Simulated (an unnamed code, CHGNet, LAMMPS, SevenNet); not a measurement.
# How well does each level of theory give the elastic constant C44 of fcc Pb?

Reference value: 15 GPa (measured, temperature not stated, no zero-point or thermal correction; as tabulated in Brink et al. (2023), arXiv:2211.14170).

Task: What do Lennard-Jones jacobson2022, CHGNet 0.3.0, SevenNet-0, SevenNet-l3i5, LDA, PBE, PBEsol, r²SCAN give, and how far is each from the reference?

Result: 
| level (code) | value (GPa) | cell (Å³/atom) | difference (%) |
|---|---|---|---|
| Lennard-Jones jacobson2022 (LAMMPS) | 69.7 | 29.79 | +365 |
| CHGNet 0.3.0 | 3.44 | 32.14 | -77 |
| SevenNet-0 | 7.29 | 31.97 | -51 |
| SevenNet-l3i5 | 6.13 | 31.99 | -59 |
| LDA (unnamed code) | 21.1 | 29.05 | +41 |
| PBE (unnamed code) | 16.6 | 32.01 | +10.7 |
| PBEsol (unnamed code) | 20.2 | 30.02 | +35 |
| r²SCAN (unnamed code) | 17.1 | 31.13 | +14.0 |

The reference's temperature isn't stated, so close values are not ranked against it. Off by more than 25 %, or 35 % on the side where a correction would as a rule narrow the miss (bounds picked here): Lennard-Jones jacobson2022 (+365 %), CHGNet 0.3.0 (-77 %), SevenNet-l3i5 (-59 %), SevenNet-0 (-51 %). LDA (+41 %) is past the bound too, but lead's C44 softens strongly between 0 K and room temperature, so much of that difference may be thermal if the reference was measured warm.

The measured value isn't corrected to a static lattice, so vibrations enter the comparison. A static lattice is as a rule stiffer than a warm one, by over a tenth in soft solids.  Density-functional levels without +SOC have no spin–orbit coupling. Each level is taken at its own relaxed cell. Cutoffs differ between the levels. The unnamed code's density-functional and Hartree–Fock values are scalar-relativistic unless marked +SOC, with PAW data made under PBE.

Empirical potentials (Lennard-Jones jacobson2022) are fitted to chosen data: where that held the value shown, agreement is built in, and what lay outside the fit can be far off. Machine-learned potentials (CHGNet 0.3.0, SevenNet-0, SevenNet-l3i5) are trained on DFT data: a solid inside that data is no test of them.

Differences are worked out from the printed values.

The unnamed code is a program for electronic structure.
